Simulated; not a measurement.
**BH4O (doublet): correlated methods under varied settings at distance B1–H4 along a hydrogen transfer = 1.110 Å**

Aim: run BH4O (doublet) at one geometry under a spread of methods and options, and see what each costs and gives.

Program: an electronic-structure code, Gaussian basis. Level of theory: the settings change from run to run. These are calculated values, not measurements.

5 further runs of the same task are left out: 1 for a mislabelled method, 2 that didn't finish, 2 set aside as unsound or not needed.

## Step 1: The system

The geometry derives from fragments relaxed apart (PBE0/def2-TZVP) and kept rigid, so it is no stationary point. A hydrogen atom is moved between rigid fragments.

6 atoms, charge 0, spin multiplicity 2.

Atoms are counted from 1 here; the program's logs count them from 0.

Bond lengths: B1–H2 1.193 Å, B1–H3 1.193 Å, B1–H4 1.110 Å, O5–H6 0.973 Å. Angles: H2–B1–H3 120.0°, H2–B1–H4 120.0°, H3–B1–H4 120.0°.

## Step 2: HF/cc-pVDZ

The input, in.yaml:

```yaml
crystal:
  periodic: [false, false, false]
  atoms:
    - {symbol: B, position_ang: [-1.397868, 0.030718, 0.000000]}
    - {symbol: H, position_ang: [-1.994601, 1.064290, 0.000000]}
    - {symbol: H, position_ang: [-1.994601, -1.002853, 0.000000]}
    - {symbol: H, position_ang: [-0.287868, 0.030718, 0.000000]}
    - {symbol: O, position_ang: [1.127132, 0.030718, 0.000000]}
    - {symbol: H, position_ang: [1.378991, -0.909232, 0.000000]}
basis:
  gaussian: {orbitals: cc-pVDZ}
magnetization: {spin_polarized: true, initial_magnetization: 1}
hamiltonian: {xc: hf}
output: {forces: true, orbitals: {seedname: orbitals}}
```

On the command line:

```console
dft run in.yaml --threads 1 --pin off --events-out ev --progress --plain --max-ram 2393MiB
```

Standard output:

```text
Functional definition: HF
  name "HF"
  cite "Fock, Z. Phys. 61, 126 (1930) doi:10.1007/BF01340294"
  parent pbe
  exchange = exact_x
  correlation = 0
431 factors; integrals over basis functions are off by at most 1.5e-3 eV
mean field evaluation 1: about -2764.6296 eV, gradient 2.3e1 eV
mean field evaluation 2: about -2764.6588 eV, gradient 2.3e1 eV
mean field evaluation 4: about -2768.1874 eV, gradient 4.2e0 eV
mean field evaluation 8: about -2768.6126 eV, gradient 3.6e-1 eV
mean field evaluation 16: about -2768.6169 eV, gradient 2.6e-5 eV
mean field evaluation 32: about -2767.6394 eV, gradient 4.6e-1 eV
mean field evaluation 64: about -2768.6124 eV, gradient 4.3e-1 eV
mean field -2768.61690008 eV, -101.7447944419 hartree, gradient 2.6e-5 eV, S^2 0.761839; 3 other end points of the search recorded, 0 dependent functions left out
the calculation of the forces begins
reference -2768.61690008 eV, -101.7447944419 hartree; 9, 8 occupied and 39, 40 virtual orbitals, 431 factors
Total energy: -2768.61690008 eV, -101.7447944419 hartree
Atom 0 at    -1.397868     0.030718     0.000000 Å, force    -3.514540    -0.165180    -0.000000 eV/Å
Atom 1 at    -1.994601     1.064290     0.000000 Å, force    -0.080493     0.119563     0.000000 eV/Å
Atom 2 at    -1.994601    -1.002853     0.000000 Å, force    -0.185358    -0.134279    -0.000000 eV/Å
Atom 3 at    -0.287868     0.030718     0.000000 Å, force     1.065765     0.022904    -0.000000 eV/Å
Atom 4 at     1.127132     0.030718     0.000000 Å, force     3.240213    -0.525118     0.000000 eV/Å
Atom 5 at     1.378991    -0.909232     0.000000 Å, force    -0.525587     0.682109     0.000000 eV/Å
Dipole moment:     0.088327    -0.321497    -0.000000 e Å
```

Wall time 0.54 s (1 thread of Intel Xeon Platinum 8488C, shared host).

From the report: ⟨S²⟩ of the determinant 0.762 (pure doublet: 0.75).

## Step 3: BCCD on ROHF/cc-pVDZ

in.yaml: that of step 2 with these lines changed.

```diff
@@ -11,4 +11,4 @@
   gaussian: {orbitals: cc-pVDZ}
-magnetization: {spin_polarized: true, initial_magnetization: 1}
-hamiltonian: {xc: hf}
-output: {forces: true, orbitals: {seedname: orbitals}}
+magnetization: {spin_polarized: false, initial_magnetization: 1}
+correlation: {method: bccd, electrons: valence}
+output: {forces: true}
```

The command is unchanged.

Standard output:

```text
Functional definition: HF
  name "HF"
  cite "Fock, Z. Phys. 61, 126 (1930) doi:10.1007/BF01340294"
  parent pbe
  exchange = exact_x
  correlation = 0
431 factors; integrals over basis functions are off by at most 1.5e-3 eV
mean field evaluation 1: about -2764.1907 eV, gradient 3.1e1 eV
mean field evaluation 2: about -2764.2185 eV, gradient 3.1e1 eV
mean field evaluation 4: about -2768.0341 eV, gradient 5.1e0 eV
mean field evaluation 8: about -2768.4432 eV, gradient 8.4e-1 eV
mean field evaluation 16: about -2768.4508 eV, gradient 2.1e-6 eV
mean field evaluation 32: about -2767.5352 eV, gradient 7.9e-6 eV
mean field evaluation 64: about -2767.5335 eV, gradient 4.7e-1 eV
mean field evaluation 96: about -2762.7079 eV, gradient 1.6e1 eV
mean field evaluation 128: about -2768.4508 eV, gradient 2.9e-4 eV
mean field -2768.45083654 eV, -101.7386917194 hartree, gradient 2.1e-6 eV, S^2 0.750000; 6 other end points of the search recorded, 0 dependent functions left out
mean field evaluation 160: about -2768.4558 eV, gradient 2.1e0 eV
determinant -2768.45083654 eV, -101.7386917194 hartree, with singles and doubles -2776.64732152 eV, -102.0399069865 hartree
determinant -2767.53520735 eV, -101.7050429675 hartree, with singles and doubles -2775.46628787 eV, -101.9965048007 hartree
2 core orbitals not correlated: weight in the atoms' cores, before any rotation towards them, 1.000 or more for the frozen orbitals, at most 0.000 for the correlated occupied ones
reference -2768.45083654 eV, -101.7386917194 hartree; 7, 6 occupied and 39, 40 virtual orbitals, 431 factors
second order -7.04823771 eV of doubles, -0.10498392 eV of singles
cycle   1  -8.18792493 eV  change    8.6e-3 eV  update   8.1e-3
cycle   2  -8.18867634 eV  change   -7.5e-4 eV  update   2.9e-3
cycle   3  -8.18602333 eV  change    2.7e-3 eV  update   2.1e-3
cycle   4  -8.18512074 eV  change    9.0e-4 eV  update   1.1e-3
cycle   5  -8.18578783 eV  change   -6.7e-4 eV  update   5.2e-4
cycle   6  -8.18585836 eV  change   -7.1e-5 eV  update   2.2e-4
cycle   7  -8.18585627 eV  change    2.1e-6 eV  update   9.0e-5
cycle   8  -8.18588003 eV  change   -2.4e-5 eV  update   4.5e-5
cycle   9  -8.18587785 eV  change    2.2e-6 eV  update   2.1e-5
cycle  10  -8.18587466 eV  change    3.2e-6 eV  update   9.7e-6
cycle  11  -8.18587356 eV  change    1.1e-6 eV  update   4.2e-6
cycle  12  -8.18587182 eV  change    1.7e-6 eV  update   1.8e-6
cycle  13  -8.18587198 eV  change   -1.5e-7 eV  update   9.2e-7
cycle  14  -8.18587187 eV  change    1.1e-7 eV  update   3.8e-7
the calculation of the forces begins
Total energy: -2776.63670841 eV, -102.0395169621 hartree
Atom 0 at    -1.397868     0.030718     0.000000 Å, force    -3.828735    -0.168491     0.000000 eV/Å
Atom 1 at    -1.994601     1.064290     0.000000 Å, force    -0.118673     0.330478    -0.000000 eV/Å
Atom 2 at    -1.994601    -1.002853     0.000000 Å, force    -0.210156    -0.336105    -0.000000 eV/Å
Atom 3 at    -0.287868     0.030718     0.000000 Å, force     2.720566    -0.015390    -0.000000 eV/Å
Atom 4 at     1.127132     0.030718     0.000000 Å, force     1.740909     0.525291    -0.000000 eV/Å
Atom 5 at     1.378991    -0.909232     0.000000 Å, force    -0.303910    -0.335783    -0.000000 eV/Å
Dipole moment:    -0.000156    -0.296425     0.000000 e Å
```

Run time: 6 s. Hardware: 1 thread of Intel Xeon Platinum 8488C, shared host.

From the report: correlation -8.1859 eV; largest double amplitude 0.05.

## Step 4: CISD/cc-pVDZ

in.yaml: that of step 3 with these lines changed.

```diff
@@ -10,5 +10,6 @@
 basis:
-  gaussian: {orbitals: cc-pVDZ}
+  gaussian: {orbitals: cc-pVDZ, fitting: {mean_field: def2-universal-jkfit}}
 magnetization: {spin_polarized: false, initial_magnetization: 1}
-correlation: {method: bccd, electrons: valence}
+correlation: {active_space: {ras: {orbitals: [6, 1, 39], electrons: 13, max_holes: 2, max_particles: 2}, fixed_orbitals: true}}
+accuracy: high
 output: {forces: true}
```

Same command.

Standard output:

```text
Functional definition: HF
  name "HF"
  cite "Fock, Z. Phys. 61, 126 (1930) doi:10.1007/BF01340294"
  parent pbe
  exchange = exact_x
  correlation = 0
224 factors; integrals over basis functions are off by at most 2.6e-1 eV
mean field evaluation 1: about -2764.2271 eV, gradient 3.1e1 eV
mean field evaluation 2: about -2766.0942 eV, gradient 3.0e1 eV
mean field evaluation 4: about -2768.3740 eV, gradient 3.0e0 eV
mean field evaluation 8: about -2768.4500 eV, gradient 3.2e-7 eV
mean field evaluation 16: about -2767.9937 eV, gradient 1.6e0 eV
mean field -2768.45001394 eV, -101.7386614894 hartree, gradient 2.0e-8 eV, S^2 0.750000; 6 other end points of the search recorded, 0 dependent functions left out
reference -2768.45001394 eV, -101.7386614894 hartree; 9, 8 occupied and 39, 40 virtual orbitals, 224 factors
state -2776.01584477 eV, -102.0167006440 hartree
the calculation of the forces begins
Total energy: -2776.01584477 eV, -102.0167006440 hartree
Atom 0 at    -1.397868     0.030718     0.000000 Å, force    -3.697940    -0.172770     0.000000 eV/Å
Atom 1 at    -1.994601     1.064290     0.000000 Å, force    -0.088466     0.234428     0.000000 eV/Å
Atom 2 at    -1.994601    -1.002853     0.000000 Å, force    -0.184509    -0.241606    -0.000000 eV/Å
Atom 3 at    -0.287868     0.030718     0.000000 Å, force     2.254001    -0.001533    -0.000000 eV/Å
Atom 4 at     1.127132     0.030718     0.000000 Å, force     2.074514     0.282438    -0.000000 eV/Å
Atom 5 at     1.378991    -0.909232     0.000000 Å, force    -0.357600    -0.100957    -0.000000 eV/Å
Dipole moment:     0.025898    -0.301831    -0.000000 e Å
```

Wall time 7 s (1 thread of Intel Xeon Platinum 8488C, shared host); peak memory 0.26 GiB.

From the report: 77,172 determinants.

## Step 5: MP2 on ROHF/cc-pVDZ

in.yaml: that of step 4 with these lines changed.

```diff
@@ -10,6 +10,4 @@
 basis:
-  gaussian: {orbitals: cc-pVDZ, fitting: {mean_field: def2-universal-jkfit}}
+  gaussian: {orbitals: cc-pVDZ}
 magnetization: {spin_polarized: false, initial_magnetization: 1}
-correlation: {active_space: {ras: {orbitals: [6, 1, 39], electrons: 13, max_holes: 2, max_particles: 2}, fixed_orbitals: true}}
-accuracy: high
-output: {forces: true}
+correlation: {method: mp2, electrons: valence}
```

Same command.

Standard output:

```text
Functional definition: HF
  name "HF"
  cite "Fock, Z. Phys. 61, 126 (1930) doi:10.1007/BF01340294"
  parent pbe
  exchange = exact_x
  correlation = 0
431 factors; integrals over basis functions are off by at most 1.5e-3 eV
mean field evaluation 1: about -2764.1907 eV, gradient 3.1e1 eV
mean field evaluation 2: about -2764.2185 eV, gradient 3.1e1 eV
mean field evaluation 4: about -2768.0341 eV, gradient 5.1e0 eV
mean field evaluation 8: about -2768.4432 eV, gradient 8.4e-1 eV
mean field evaluation 16: about -2768.4508 eV, gradient 2.1e-6 eV
mean field evaluation 32: about -2768.4426 eV, gradient 2.4e-1 eV
mean field -2768.45083654 eV, -101.7386917194 hartree, gradient 2.1e-6 eV, S^2 0.750000; 6 other end points of the search recorded, 0 dependent functions left out
mean field evaluation 64: about -2768.6169 eV, gradient 2.2e-2 eV
2 core orbitals not correlated: weight in the atoms' cores, before any rotation towards them, 1.000 or more for the frozen orbitals, at most 0.000 for the correlated occupied ones
reference -2768.45083654 eV, -101.7386917194 hartree; 7, 6 occupied and 39, 40 virtual orbitals, 431 factors
second order -7.04823771 eV of doubles, -0.10498392 eV of singles
Total energy: -2775.60405816 eV, -102.0015677654 hartree
```

Wall time 0.6 s (1 thread of Intel Xeon Platinum 8488C, shared host).

## Step 6: MP2 on UHF/STO-3G

in.yaml: that of step 5 with these lines changed.

```diff
@@ -10,4 +10,5 @@
 basis:
-  gaussian: {orbitals: cc-pVDZ}
-magnetization: {spin_polarized: false, initial_magnetization: 1}
-correlation: {method: mp2, electrons: valence}
+  gaussian: {orbitals: STO-3G}
+magnetization: {spin_polarized: true, initial_magnetization: 1}
+correlation: {method: mp2, electrons: outside_noble_gas}
+output: {forces: true}
```

The command is unchanged.

Standard output:

```text
Functional definition: HF
  name "HF"
  cite "Fock, Z. Phys. 61, 126 (1930) doi:10.1007/BF01340294"
  parent pbe
  exchange = exact_x
  correlation = 0
184 factors; integrals over basis functions are off by at most 4.5e-5 eV
mean field evaluation 1: about -2727.5607 eV, gradient 1.9e1 eV
mean field evaluation 2: about -2727.6262 eV, gradient 1.9e1 eV
mean field evaluation 4: about -2731.7725 eV, gradient 2.7e0 eV
mean field evaluation 8: about -2731.9043 eV, gradient 3.9e-2 eV
mean field evaluation 16: about -2731.3490 eV, gradient 1.7e-3 eV
mean field evaluation 32: about -2731.8989 eV, gradient 1.9e-1 eV
mean field -2731.89941138 eV, -100.3954516203 hartree, gradient 2.7e-6 eV, S^2 0.755737; 7 other end points of the search recorded, 0 dependent functions left out
2 core orbitals not correlated: weight in the atoms' cores, before any rotation towards them, 1.000 or more for the frozen orbitals, at most 0.000 for the correlated occupied ones
reference -2731.89941138 eV, -100.3954516203 hartree; 7, 6 occupied and 5, 6 virtual orbitals, 184 factors
second order -1.48716595 eV of doubles, -0.00000000 eV of singles
the calculation of the forces begins
Total energy: -2733.38657733 eV, -100.4501039610 hartree
Atom 0 at    -1.397868     0.030718     0.000000 Å, force    -4.441095    -0.152372    -0.000000 eV/Å
Atom 1 at    -1.994601     1.064290     0.000000 Å, force     0.258289    -0.608312     0.000000 eV/Å
Atom 2 at    -1.994601    -1.002853     0.000000 Å, force     0.193678     0.593655    -0.000000 eV/Å
Atom 3 at    -0.287868     0.030718     0.000000 Å, force     0.965834     0.102383     0.000000 eV/Å
Atom 4 at     1.127132     0.030718     0.000000 Å, force     2.362638     3.399123    -0.000000 eV/Å
Atom 5 at     1.378991    -0.909232     0.000000 Å, force     0.660656    -3.334478     0.000000 eV/Å
Dipole moment:     0.102490    -0.237136     0.000000 e Å
```

Run time: 0.15 s. Hardware: 1 thread of Intel Xeon Platinum 8488C, shared host.

From the report: ⟨S²⟩ of the determinant 0.756 (pure doublet: 0.75).

## Step 7: BCCD on ROHF/cc-pVDZ

in.yaml: that of step 6 with these lines changed.

```diff
@@ -10,5 +10,5 @@
 basis:
-  gaussian: {orbitals: STO-3G}
-magnetization: {spin_polarized: true, initial_magnetization: 1}
-correlation: {method: mp2, electrons: outside_noble_gas}
+  gaussian: {orbitals: cc-pVDZ}
+magnetization: {spin_polarized: false, initial_magnetization: 1}
+correlation: {method: bccd, electrons: outside_noble_gas}
 output: {forces: true}
```

Same command.

Standard output:

```text
Functional definition: HF
  name "HF"
  cite "Fock, Z. Phys. 61, 126 (1930) doi:10.1007/BF01340294"
  parent pbe
  exchange = exact_x
  correlation = 0
431 factors; integrals over basis functions are off by at most 1.5e-3 eV
mean field evaluation 1: about -2764.1907 eV, gradient 3.1e1 eV
mean field evaluation 2: about -2764.2185 eV, gradient 3.1e1 eV
mean field evaluation 4: about -2768.0341 eV, gradient 5.1e0 eV
mean field evaluation 8: about -2768.4432 eV, gradient 8.4e-1 eV
mean field evaluation 16: about -2768.4508 eV, gradient 2.1e-6 eV
mean field evaluation 32: about -2767.5352 eV, gradient 7.9e-6 eV
mean field evaluation 64: about -2767.5335 eV, gradient 4.7e-1 eV
mean field evaluation 96: about -2762.7079 eV, gradient 1.6e1 eV
mean field evaluation 128: about -2768.4508 eV, gradient 2.9e-4 eV
mean field -2768.45083654 eV, -101.7386917194 hartree, gradient 2.1e-6 eV, S^2 0.750000; 6 other end points of the search recorded, 0 dependent functions left out
mean field evaluation 160: about -2768.4558 eV, gradient 2.1e0 eV
determinant -2768.45083654 eV, -101.7386917194 hartree, with singles and doubles -2776.64732152 eV, -102.0399069865 hartree
determinant -2767.53520735 eV, -101.7050429675 hartree, with singles and doubles -2775.46628787 eV, -101.9965048007 hartree
2 core orbitals not correlated: weight in the atoms' cores, before any rotation towards them, 1.000 or more for the frozen orbitals, at most 0.000 for the correlated occupied ones
reference -2768.45083654 eV, -101.7386917194 hartree; 7, 6 occupied and 39, 40 virtual orbitals, 431 factors
second order -7.04823771 eV of doubles, -0.10498392 eV of singles
cycle   1  -8.18792493 eV  change    8.6e-3 eV  update   8.1e-3
cycle   2  -8.18867634 eV  change   -7.5e-4 eV  update   2.9e-3
cycle   3  -8.18602333 eV  change    2.7e-3 eV  update   2.1e-3
cycle   4  -8.18512074 eV  change    9.0e-4 eV  update   1.1e-3
cycle   5  -8.18578783 eV  change   -6.7e-4 eV  update   5.2e-4
cycle   6  -8.18585836 eV  change   -7.1e-5 eV  update   2.2e-4
cycle   7  -8.18585627 eV  change    2.1e-6 eV  update   9.0e-5
cycle   8  -8.18588003 eV  change   -2.4e-5 eV  update   4.5e-5
cycle   9  -8.18587785 eV  change    2.2e-6 eV  update   2.1e-5
cycle  10  -8.18587466 eV  change    3.2e-6 eV  update   9.7e-6
cycle  11  -8.18587356 eV  change    1.1e-6 eV  update   4.2e-6
cycle  12  -8.18587182 eV  change    1.7e-6 eV  update   1.8e-6
cycle  13  -8.18587198 eV  change   -1.5e-7 eV  update   9.2e-7
cycle  14  -8.18587187 eV  change    1.1e-7 eV  update   3.8e-7
the calculation of the forces begins
Total energy: -2776.63670841 eV, -102.0395169621 hartree
Atom 0 at    -1.397868     0.030718     0.000000 Å, force    -3.828735    -0.168491     0.000000 eV/Å
Atom 1 at    -1.994601     1.064290     0.000000 Å, force    -0.118673     0.330478    -0.000000 eV/Å
Atom 2 at    -1.994601    -1.002853     0.000000 Å, force    -0.210156    -0.336105    -0.000000 eV/Å
Atom 3 at    -0.287868     0.030718     0.000000 Å, force     2.720566    -0.015390    -0.000000 eV/Å
Atom 4 at     1.127132     0.030718     0.000000 Å, force     1.740909     0.525291    -0.000000 eV/Å
Atom 5 at     1.378991    -0.909232     0.000000 Å, force    -0.303910    -0.335783    -0.000000 eV/Å
Dipole moment:    -0.000156    -0.296425     0.000000 e Å
```

Run time: 6.5 s. Hardware: 1 thread of Intel Xeon Platinum 8488C, shared host.

From the report: correlation -8.1859 eV; largest double amplitude 0.05.

## Step 8: BCCD/cc-pVDZ

in.yaml: that of step 7 with these lines changed.

```diff
@@ -12,3 +12,4 @@
 magnetization: {spin_polarized: false, initial_magnetization: 1}
-correlation: {method: bccd, electrons: outside_noble_gas}
-output: {forces: true}
+hamiltonian: {xc: {name: PBE0}}
+correlation: {method: bccd, electrons: valence}
+scf: {omitted_lower_state_checks: [cluster_reference]}
```

The command is unchanged.

Standard output:

```text
Functional definition: PBE0
  name "PBE0"
  cite "Adamo & Barone, J. Chem. Phys. 110, 6158 (1999) doi:10.1063/1.478522"
  cite "Perdew, Burke & Ernzerhof, Phys. Rev. Lett. 77, 3865 (1996) doi:10.1103/PhysRevLett.77.3865"
  parent pbe
  parameter a = 0.25
  parameter kappa = 0.804
  parameter beta = 0.06672455060314922
  exchange = (1 - a)*pbe_x(kappa = kappa, mu = beta*pi^2/3) + a*exact_x
  correlation = pbe_c(beta = beta)
these checks for a lower state are left out or cut short: cluster_reference
431 factors; integrals over basis functions are off by at most 1.5e-3 eV
mean field evaluation 1: about -2778.1736 eV, gradient 3.4e1 eV
mean field evaluation 2: about -2778.2957 eV, gradient 3.4e1 eV
mean field evaluation 4: about -2779.8316 eV, gradient 1.5e1 eV
mean field evaluation 8: about -2780.8714 eV, gradient 6.3e-1 eV
mean field evaluation 16: about -2780.8781 eV, gradient 8.5e-5 eV
mean field evaluation 32: about -2764.3097 eV, gradient 3.6e1 eV
mean field -2780.87814225 eV, -102.1953867808 hartree, gradient 6.8e-6 eV, S^2 0.750000; 3 other end points of the search recorded, 0 dependent functions left out
2 core orbitals not correlated: weight in the atoms' cores, before any rotation towards them, 1.000 or more for the frozen orbitals, at most 0.000 for the correlated occupied ones
reference -2768.02123464 eV, -101.7229041410 hartree; 7, 6 occupied and 39, 40 virtual orbitals, 431 factors
second order -7.55588947 eV of doubles, -0.34292954 eV of singles
cycle   1  -8.30538984 eV  change   -4.0e-1 eV  update   6.6e-2
cycle   2  -8.51004094 eV  change   -2.0e-1 eV  update   2.4e-2
cycle   3  -8.58901712 eV  change   -7.9e-2 eV  update   8.6e-3
cycle   4  -8.59313785 eV  change   -4.1e-3 eV  update   3.1e-3
cycle   5  -8.59314435 eV  change   -6.5e-6 eV  update   1.5e-3
cycle   6  -8.59303151 eV  change    1.1e-4 eV  update   5.4e-4
cycle   7  -8.59305577 eV  change   -2.4e-5 eV  update   2.5e-4
cycle   8  -8.59307765 eV  change   -2.2e-5 eV  update   9.0e-5
cycle   9  -8.59308005 eV  change   -2.4e-6 eV  update   3.8e-5
cycle  10  -8.59307195 eV  change    8.1e-6 eV  update   1.6e-5
cycle  11  -8.59307379 eV  change   -1.8e-6 eV  update   8.8e-6
Total energy: -2776.61430844 eV, -102.0386937783 hartree
Checks for a lower state left out: cluster_reference
```

It took 2.3 s on 1 thread of Intel Xeon Platinum 8488C, shared host.

From the report: correlation -8.5931 eV; largest double amplitude 0.05.

## Step 9: All runs side by side

Where basis and cores are those of an earlier UCCSDT(Q)/cc-pVDZ run (-2776.8204 eV), and the state is the same kind, the miss against it is given.

```
                          level         correlated  functions  energy (eV)  from UCCSDT(Q) (meV)    time
                     HF/cc-pVDZ                            48   -2768.6169                8203.5  0.54 s
           BCCD on ROHF/cc-pVDZ            valence         48   -2776.6367                 183.7     6 s
                   CISD/cc-pVDZ  outside noble gas         48   -2776.0158                 804.6     7 s
            MP2 on ROHF/cc-pVDZ            valence         48   -2775.6041                1216.4   0.6 s
              MP2 on UHF/STO-3G  outside noble gas         14   -2733.3866                        0.15 s
           BCCD on ROHF/cc-pVDZ  outside noble gas         48   -2776.6367                 183.7   6.5 s
BCCD/cc-pVDZ (on PBE0 orbitals)            valence         48   -2776.6143                 206.1   2.3 s
```

## Step 10: Results

```
quantity                      value
    runs                          7
quickest  MP2 on UHF/STO-3G, 0.15 s
 slowest          CISD/cc-pVDZ, 7 s
```

Total energies in different bases, with other cores or another treatment of relativity can't be set against each other. CISD/cc-pVDZ took 47 times as long as MP2 on UHF/STO-3G; the jobs differ in more than the method. Among the correlated runs with a miss given, it spans +184 to +1216 meV. Hartree-Fock, CASSCF and CASCI lack dynamic correlation by design. Cores frozen from Kohn-Sham orbitals shift the total energy.
